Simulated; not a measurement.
# SiCl (quartet): correlated methods under varied settings at distance Si1–Cl2 = 2.458 Å

What do other methods and options give for SiCl (quartet) at this geometry, and how long do they take?

Method: the settings change from run to run; program: unnamed code, Gaussian basis.

17 further runs of the same task are left out: 14 that didn't finish, 3 set aside as unsound or not needed.

### 1 The geometry

The geometry derives from a PBE0/def2-TZVP stationary point (not a proven minimum). One bond is set to the value named and the two fragments are kept rigid.

2 atoms, charge 0, spin multiplicity 4.

Atoms are counted from 1 here; the program's logs count them from 0.

No contacts short enough for the rule that draws bonds.

### 2 BCCD/6-31++G**

in.yaml reads:

```yaml
crystal:
  periodic: [false, false, false]
  atoms:
    - {symbol: Si, position_ang: [0.000000, 0.000000, 0.000000]}
    - {symbol: Cl, position_ang: [0.000000, 0.000000, 2.458000]}
basis:
  gaussian: {orbitals: "6-31++G**"}
magnetization: {spin_polarized: false, initial_magnetization: 3}
hamiltonian: {xc: {name: r2SCAN}}
correlation: {method: bccd, electrons: outside_noble_gas}
accuracy: high
scf: {lower_state_search: off}
```

Command:

```
dft run in.yaml --threads 1 --pin off --events-out ev --progress --plain --max-ram 2393MiB
```

The log of the run (excerpt; [...] marks lines left out):

```text
Functional definition: r2SCAN
  name "r2SCAN"
  cite "Furness, Kaplan, Ning, Perdew & Sun, J. Phys. Chem. Lett. 11, 8208 (2020) doi:10.1021/acs.jpclett.0c02405"
  cite "Furness, Kaplan, Ning, Perdew & Sun, J. Phys. Chem. Lett. 11, 9248 (2020) doi:10.1021/acs.jpclett.0c03077"
  parent r2scan
[...]
742 factors; integrals over basis functions are off by at most 3.8e-9 eV
[...]
mean field -20393.46356000 eV, -749.4459626437 hartree, gradient 7.3e-8 eV, S^2 3.750000; 0 other end points of the search recorded, 0 dependent functions left out
10 core orbitals not correlated: weight in the atoms' cores, before any rotation towards them, 1.000 or more for the frozen orbitals, at most 0.000 for the correlated occupied ones
reference -20361.44028304 eV, -748.2691289218 hartree; 7, 4 occupied and 29, 32 virtual orbitals, 742 factors
second order -4.71954403 eV of doubles, -0.21247873 eV of singles
cycle   1  -5.23449311 eV  change   -3.0e-1 eV  update   6.8e-2
[...]
cycle  28  -5.44464732 eV  change   4.7e-10 eV  update  8.6e-10
Total energy: -20366.88493037 eV, -748.4692160205 hartree
Checks for a lower state left out: stability, starts, cluster_reference, orbital_swaps, neighbouring_geometries, increment
```

It took 12 s on 1 thread of Arm Neoverse N1, shared host.

From the report: correlation -5.4446 eV; largest double amplitude 0.09.

### 3 MRCISD+Q(relaxed)(3,8)/6-31G

in.yaml reads:

```yaml
crystal:
  periodic: [false, false, false]
  atoms:
    - {symbol: Si, position_ang: [0.000000, 0.000000, 0.000000]}
    - {symbol: Cl, position_ang: [0.000000, 0.000000, 2.458000]}
basis:
  gaussian: {orbitals: 6-31G}
magnetization: {spin_polarized: false, initial_magnetization: 3}
correlation: {method: fic_mrcisd_q_relaxed, electrons: valence, active_space: {window: {electrons: 3, orbitals: 8}, states: [{multiplicity: 4, weights: [0.5, 1]}]}}
```

Same command.

The log of the run (excerpt; [...] marks lines left out):

```text
Functional definition: HF
  name "HF"
  cite "Fock, Z. Phys. 61, 126 (1930) doi:10.1007/BF01340294"
  parent pbe
[...]
494 factors; integrals over basis functions are off by at most 6.4e-8 eV
[...]
mean field -20361.17487146 eV, -748.2593752262 hartree, gradient 2.8e-6 eV, S^2 3.750000; 7 other end points of the search recorded, 0 dependent functions left out
reference -20361.17487146 eV, -748.2593752262 hartree; 17, 14 occupied and 9, 12 virtual orbitals, 494 factors
state -20361.04714638 eV, -748.2546814159 hartree
state -20359.53694512 eV, -748.1991825433 hartree
contracted CI cycle   1: correlation 0.00000000 eV, 0.0000000000 hartree, residual 8.96e0 eV
contracted CI cycle   2: correlation -1.77050095 eV, -0.0650647099 hartree, residual 2.27e0 eV
contracted CI cycle   3: correlation -1.99461289 eV, -0.0733006715 hartree, residual 1.19e0 eV
[...]
contracted CI cycle   8: correlation -1.74713839 eV, -0.0642061516 hartree, residual 9.19e-2 eV
contracted CI cycle   9: correlation -1.74800445 eV, -0.0642379785 hartree, residual 1.12e-1 eV
contracted CI cycle  10: correlation -1.74882357 eV, -0.0642680807 hartree, residual 7.64e-2 eV
contracted CI cycle  11: correlation -1.74909060 eV, -0.0642778938 hartree, residual 4.46e-2 eV
contracted CI cycle  12: correlation -1.74917676 eV, -0.0642810602 hartree, residual 2.17e-2 eV
contracted CI cycle  13: correlation -1.74919455 eV, -0.0642817140 hartree, residual 8.02e-3 eV
contracted CI cycle  14: correlation -1.74919703 eV, -0.0642818053 hartree, residual 2.96e-3 eV
contracted CI cycle  15: correlation -1.74919735 eV, -0.0642818171 hartree, residual 1.13e-3 eV
contracted CI cycle  16: correlation -1.74919739 eV, -0.0642818186 hartree, residual 4.14e-4 eV
state -20359.53694512 eV, -748.1991825433 hartree; corrected -20361.43751922 eV, -748.2690273532 hartree
Total energy: -20362.09287524 eV, -748.2931112428 hartree
```

It took 7.5 s on 1 thread of Arm Neoverse N1, shared host.

From the report: 28 determinants; active occupations (of the averaged states) 1.00, 1.00, 0.67, 0.33, 0.00, 0.00, 0.00, 0.00.

### 4 CCSD/cc-pVTZ-DK

in.yaml reads:

```yaml
crystal:
  periodic: [false, false, false]
  atoms:
    - {symbol: Si, position_ang: [0.000000, 0.000000, 0.000000]}
    - {symbol: Cl, position_ang: [0.000000, 0.000000, 2.458000]}
basis:
  gaussian: {orbitals: cc-pVTZ-DK, fitting: {mean_field: def2-universal-jkfit}}
magnetization: {spin_polarized: false, initial_magnetization: 3}
hamiltonian: {xc: {name: B3LYP}}
correlation: {method: ccsd, electrons: valence}
```

Launched as before.

The log of the run (excerpt; [...] marks lines left out):

```text
Functional definition: B3LYP
  name "B3LYP"
  cite "Stephens, Devlin, Chabalowski & Frisch, J. Phys. Chem. 98, 11623 (1994) doi:10.1021/j100096a001"
  cite "Becke, Phys. Rev. A 38, 3098 (1988) doi:10.1103/PhysRevA.38.3098"
  cite "Lee, Yang & Parr, Phys. Rev. B 37, 785 (1988) doi:10.1103/PhysRevB.37.785"
  cite "Vosko, Wilk & Nusair, Can. J. Phys. 58, 1200 (1980) doi:10.1139/p80-159"
[...]
256 factors; integrals over basis functions are off by at most 3.1e-1 eV
[...]
mean field -20452.62642563 eV, -751.6201578536 hartree, gradient 4.5e-7 eV, S^2 3.750000; 4 other end points of the search recorded, 0 dependent functions left out
[...]
10 core orbitals not correlated: weight in the atoms' cores, before any rotation towards them, 1.000 or more for the frozen orbitals, at most 0.000 for the correlated occupied ones
reference -20417.63168499 eV, -750.3341248556 hartree; 7, 4 occupied and 51, 54 virtual orbitals, 256 factors
second order -6.83222112 eV of doubles, -0.34162707 eV of singles
cycle   1  -7.52811117 eV  change   -3.6e-1 eV  update   6.6e-2
[...]
cycle  12  -7.76647183 eV  change   -8.7e-7 eV  update   5.3e-6
Total energy: -20425.39815682 eV, -750.6195374310 hartree
Relativity: scalar
```

It took 8.5 s on 1 thread of Arm Neoverse N1, shared host.

From the report: correlation -7.7665 eV; T1 0.022; largest double amplitude 0.09. The orbitals are Kohn-Sham ones, so correlation energy and T1 don't compare with those on Hartree-Fock orbitals.

### 5 CISDTQ/STO-3G

in.yaml reads:

```yaml
crystal:
  periodic: [false, false, false]
  atoms:
    - {symbol: Si, position_ang: [0.000000, 0.000000, 0.000000]}
    - {symbol: Cl, position_ang: [0.000000, 0.000000, 2.458000]}
basis:
  gaussian: {orbitals: STO-3G}
magnetization: {spin_polarized: false, initial_magnetization: 3}
correlation: {active_space: {ras: {orbitals: [4, 3, 1], electrons: 11, max_holes: 4, max_particles: 4}, fixed_orbitals: true}}
accuracy: high
scf: {lower_state_search: off}
output: {forces: true}
```

The command is unchanged.

The log of the run (excerpt; [...] marks lines left out):

```text
Functional definition: HF
  name "HF"
  cite "Fock, Z. Phys. 61, 126 (1930) doi:10.1007/BF01340294"
  parent pbe
[...]
290 factors; integrals over basis functions are off by at most 9.6e-9 eV
[...]
mean field -20137.31353825 eV, -740.0326229692 hartree, gradient 1.6e-8 eV, S^2 3.750000; 0 other end points of the search recorded, 0 dependent functions left out
reference -20137.31353825 eV, -740.0326229692 hartree; 17, 14 occupied and 1, 4 virtual orbitals, 290 factors
state -20137.99139728 eV, -740.0575338292 hartree
[...]
Total energy: -20137.99139728 eV, -740.0575338292 hartree
Atom 0 at     0.000000     0.000000     0.000000 Å, force    -0.000000    -0.000000     2.707029 eV/Å
Atom 1 at     0.000000     0.000000     2.458000 Å, force     0.000000     0.000000    -2.707029 eV/Å
Dipole moment:     0.000000    -0.000000    -0.670110 e Å
Checks for a lower state left out: starts, cluster_reference, orbital_swaps, neighbouring_geometries, increment
```

It took 0.36 s on 1 thread of Arm Neoverse N1, shared host.

From the report: 158 determinants.

### 6 CASCI(3,7)/def2-SVP

in.yaml reads:

```yaml
crystal:
  periodic: [false, false, false]
  atoms:
    - {symbol: Si, position_ang: [0.000000, 0.000000, 0.000000]}
    - {symbol: Cl, position_ang: [0.000000, 0.000000, 2.458000]}
basis:
  gaussian: {orbitals: def2-SVP}
magnetization: {spin_polarized: false, initial_magnetization: 3}
correlation: {active_space: {window: {electrons: 3, orbitals: 7}, fixed_orbitals: true}}
output: {forces: true}
```

Launched as before.

The log of the run (excerpt; [...] marks lines left out):

```text
Functional definition: HF
  name "HF"
  cite "Fock, Z. Phys. 61, 126 (1930) doi:10.1007/BF01340294"
  parent pbe
[...]
326 factors; integrals over basis functions are off by at most 7.6e-4 eV
[...]
mean field -20356.10138623 eV, -748.0729280827 hartree, gradient 9.5e-7 eV, S^2 3.750000; 5 other end points of the search recorded, 0 dependent functions left out
reference -20356.10138623 eV, -748.0729280827 hartree; 17, 14 occupied and 19, 22 virtual orbitals, 326 factors
state -20356.12216194 eV, -748.0736915762 hartree
[...]
WARN: the results are in doubt because the space or a class takes a part of the degenerate orbitals at 15.1866 eV
Total energy: -20356.12216194 eV, -748.0736915762 hartree
Atom 0 at     0.000000     0.000000     0.000000 Å, force     0.000000    -0.000000     2.944093 eV/Å
Atom 1 at     0.000000     0.000000     2.458000 Å, force    -0.000000    -0.000000    -2.944093 eV/Å
Dipole moment:    -0.000000    -0.000000    -0.626309 e Å
In doubt: the space or a class takes a part of the degenerate orbitals at 15.1866 eV
```

It took 1 s on 1 thread of Arm Neoverse N1, shared host.

From the report: 8 determinants; active occupations 1.00, 1.00, 1.00, 0.00, 0.00, 0.00, 0.00. Mind the lines of doubt at the end of the log.

### 7 CCSDT(Q)/6-31G

in.yaml reads:

```yaml
crystal:
  periodic: [false, false, false]
  atoms:
    - {symbol: Si, position_ang: [0.000000, 0.000000, 0.000000]}
    - {symbol: Cl, position_ang: [0.000000, 0.000000, 2.458000]}
basis:
  gaussian: {orbitals: 6-31G}
magnetization: {spin_polarized: false, initial_magnetization: 3}
hamiltonian: {xc: {name: PBE}}
correlation: {method: ccsdt_q, electrons: valence}
output: {forces: true}
```

The command is unchanged.

The log of the run (excerpt; [...] marks lines left out):

```text
Functional definition: PBE
  name "PBE"
  cite "Perdew, Burke & Ernzerhof, Phys. Rev. Lett. 77, 3865 (1996) doi:10.1103/PhysRevLett.77.3865"
  parent pbe
[...]
494 factors; integrals over basis functions are off by at most 6.4e-8 eV
[...]
mean field -20385.30870694 eV, -749.1462773214 hartree, gradient 3.0e-6 eV, S^2 3.750000; 10 other end points of the search recorded, 0 dependent functions left out
[...]
10 core orbitals not correlated: weight in the atoms' cores, before any rotation towards them, 1.000 or more for the frozen orbitals, at most 0.000 for the correlated occupied ones
reference -20360.85874180 eV, -748.2477576754 hartree; 7, 4 occupied and 9, 12 virtual orbitals, 494 factors
second order -1.76101255 eV of doubles, -0.23218201 eV of singles
cycle   1  -2.13653933 eV  change   -1.5e-1 eV  update   6.3e-2
[...]
cycle  21  -2.34338740 eV  change    4.4e-8 eV  update   8.9e-8
perturbative correction -0.00383608 eV, -0.0001409732 hartree
[...]
Total energy: -20363.20596528 eV, -748.3340165473 hartree
Atom 0 at     0.000000     0.000000     0.000000 Å, force    -0.000000     0.000000     0.957426 eV/Å
Atom 1 at     0.000000     0.000000     2.458000 Å, force     0.000000     0.000000    -0.957426 eV/Å
Dipole moment:     0.000000     0.000000    -0.480052 e Å
```

It took 25 s on 1 thread of Arm Neoverse N1, shared host.

From the report: correlation -2.3472 eV; T1 0.023; largest double amplitude 0.14. The orbitals are Kohn-Sham ones, so correlation energy and T1 don't compare with those on Hartree-Fock orbitals.

### 8 CCSDT/6-31G

in.yaml reads:

```yaml
crystal:
  periodic: [false, false, false]
  atoms:
    - {symbol: Si, position_ang: [0.000000, 0.000000, 0.000000]}
    - {symbol: Cl, position_ang: [0.000000, 0.000000, 2.458000]}
basis:
  gaussian: {orbitals: 6-31G}
magnetization: {spin_polarized: true, initial_magnetization: 3}
hamiltonian: {xc: {name: PBE0}}
correlation: {method: ccsdt, electrons: outside_noble_gas}
```

Launched as before.

The log of the run (excerpt; [...] marks lines left out):

```text
Functional definition: PBE0
  name "PBE0"
  cite "Adamo & Barone, J. Chem. Phys. 110, 6158 (1999) doi:10.1063/1.478522"
  cite "Perdew, Burke & Ernzerhof, Phys. Rev. Lett. 77, 3865 (1996) doi:10.1103/PhysRevLett.77.3865"
  parent pbe
[...]
494 factors; integrals over basis functions are off by at most 6.4e-8 eV
[...]
mean field -20387.02262528 eV, -749.2092626589 hartree, gradient 6.7e-7 eV, S^2 3.755395; 2 other end points of the search recorded, 0 dependent functions left out
10 core orbitals not correlated: weight in the atoms' cores, before any rotation towards them, 1.000 or more for the frozen orbitals, at most 0.000 for the correlated occupied ones
reference -20361.11259126 eV, -748.2570864711 hartree; 7, 4 occupied and 9, 12 virtual orbitals, 494 factors
second order -1.64118123 eV of doubles, -0.10727572 eV of singles
cycle   1  -1.93509760 eV  change   -1.9e-1 eV  update   6.1e-2
[...]
cycle  15  -2.14921895 eV  change   -1.2e-6 eV  update   1.3e-6
Total energy: -20363.26181021 eV, -748.3360688106 hartree
```

Wall time 3 s (1 thread of Arm Neoverse N1, shared host).

From the report: ⟨S²⟩ of the determinant 3.755 (pure quartet: 3.75); correlation -2.1492 eV; T1 0.020; largest double amplitude 0.13. The orbitals are Kohn-Sham ones, so correlation energy and T1 don't compare with those on Hartree-Fock orbitals.

### 9 CASSCF(11,8)/6-31G

in.yaml reads:

```yaml
crystal:
  periodic: [false, false, false]
  atoms:
    - {symbol: Si, position_ang: [0.000000, 0.000000, 0.000000]}
    - {symbol: Cl, position_ang: [0.000000, 0.000000, 2.458000]}
basis:
  gaussian: {orbitals: 6-31G}
magnetization: {spin_polarized: false, initial_magnetization: 3}
correlation: {active_space: {window: {electrons: 11, orbitals: 8}, states: [{multiplicity: 4, weights: [0.5, 1, 0.5]}, {multiplicity: 6, weights: [1]}], root: 2}}
scf: {lower_state_search: light}
```

Launched as before.

The log of the run:

```text
Functional definition: HF
  name "HF"
  cite "Fock, Z. Phys. 61, 126 (1930) doi:10.1007/BF01340294"
  parent pbe
  exchange = exact_x
  correlation = 0
494 factors; integrals over basis functions are off by at most 6.4e-8 eV
mean field evaluation 1: about -20360.5080 eV, gradient 6.7e0 eV
mean field evaluation 2: about -20360.5102 eV, gradient 6.7e0 eV
mean field evaluation 4: about -20361.1167 eV, gradient 1.3e0 eV
mean field evaluation 8: about -20361.1653 eV, gradient 4.3e-1 eV
mean field evaluation 16: about -20361.1749 eV, gradient 2.8e-6 eV
mean field evaluation 32: about -20358.0702 eV, gradient 1.2e1 eV
mean field -20361.17487146 eV, -748.2593752262 hartree, gradient 2.8e-6 eV, S^2 3.750000; 7 other end points of the search recorded, 0 dependent functions left out
reference -20361.17487146 eV, -748.2593752262 hartree; 17, 14 occupied and 9, 12 virtual orbitals, 494 factors
state -20361.76631302 eV, -748.2811103025 hartree
state -20361.00662065 eV, -748.2531921231 hartree
state -20360.99403428 eV, -748.2527295825 hartree
state -20357.34881711 eV, -748.1187703222 hartree
Total energy: -20360.99403428 eV, -748.2527295825 hartree
```

Wall time 3 s (1 thread of Arm Neoverse N1, shared host).

From the report: 560 determinants; active occupations (of the averaged states) 2.00, 1.95, 1.83, 1.52, 1.33, 1.00, 1.00, 0.37.

### 10 HF/6-31++G**

in.yaml reads:

```yaml
crystal:
  periodic: [false, false, false]
  atoms:
    - {symbol: Si, position_ang: [0.000000, 0.000000, 0.000000]}
    - {symbol: Cl, position_ang: [0.000000, 0.000000, 2.458000]}
basis:
  gaussian: {orbitals: "6-31++G**", point_charges: [{charge: 1.00, position_ang: [4.819, -0.571, 0.513]}]}
magnetization: {spin_polarized: false, initial_magnetization: 3}
hamiltonian: {xc: hf, pseudopotentials: {relativity: none}}
scf: {lower_state_search: off}
output: {orbitals: {seedname: orbitals}}
```

Same command.

The log of the run:

```text
Functional definition: HF
  name "HF"
  cite "Fock, Z. Phys. 61, 126 (1930) doi:10.1007/BF01340294"
  parent pbe
  exchange = exact_x
  correlation = 0
these checks for a lower state are left out or cut short: stability, starts, cluster_reference, orbital_swaps, neighbouring_geometries, increment
382 factors; integrals over basis functions are off by at most 4.9e-4 eV
mean field evaluation 1: about -20360.6744 eV, gradient 7.4e0 eV
mean field evaluation 2: about -20360.7050 eV, gradient 7.4e0 eV
mean field evaluation 4: about -20361.6001 eV, gradient 1.6e0 eV
mean field evaluation 8: about -20361.6514 eV, gradient 7.3e-1 eV
mean field evaluation 16: about -20361.7429 eV, gradient 5.1e-6 eV
mean field -20361.74289477 eV, -748.2802496977 hartree, gradient 1.3e-6 eV, S^2 3.750000; 0 other end points of the search recorded, 0 dependent functions left out
reference -20361.74289477 eV, -748.2802496977 hartree; 17, 14 occupied and 29, 32 virtual orbitals, 382 factors
Total energy: -20361.74289477 eV, -748.2802496977 hartree
Checks for a lower state left out: stability, starts, cluster_reference, orbital_swaps, neighbouring_geometries, increment
```

Run time: 0.45 s. Hardware: 1 thread of Arm Neoverse N1, shared host.

### 11 The runs in one table

Where basis and cores are those of an earlier FCI/6-31G run (-20363.3258 eV), and the state is the same kind, the miss against it is given. † marks a result that the program doubts.

```tsv
level	correlated	functions	energy (eV)	from FCI (meV)	time
BCCD/6-31++G** (on r2SCAN orbitals)	outside noble gas	46	-20366.8849		12 s
MRCISD+Q(relaxed)(3,8)/6-31G (mean of several states)	valence	26	-20362.0929		7.5 s
CCSD/cc-pVTZ-DK (on B3LYP orbitals)	valence	68	-20425.3982		8.5 s
CISDTQ/STO-3G	valence	18	-20137.9914		0.36 s
CASCI(3,7)/def2-SVP †		36	-20356.1222		1 s
CCSDT(Q)/6-31G (on PBE orbitals)	valence	26	-20363.2060	119.8	25 s
CCSDT/6-31G (on PBE0 orbitals)	outside noble gas	26	-20363.2618	64.0	3 s
CASSCF(11,8)/6-31G (excited root 2 of an average)		26	-20360.9940		3 s
HF/6-31++G** (beside a point charge)		46	-20361.7429		0.45 s
```

### 12 Summary of results

```
quantity                                   value
    runs                                       9
quickest                   CISDTQ/STO-3G, 0.36 s
 slowest  CCSDT(Q)/6-31G (on PBE orbitals), 25 s
```

Total energies in different bases, with other cores or another treatment of relativity can't be set against each other. CCSDT(Q)/6-31G (on PBE orbitals) took 69 times as long as CISDTQ/STO-3G; the jobs differ in more than the method. Among the correlated runs with a miss given, it spans +64 to +120 meV. Cores frozen from Kohn-Sham orbitals shift the total energy.
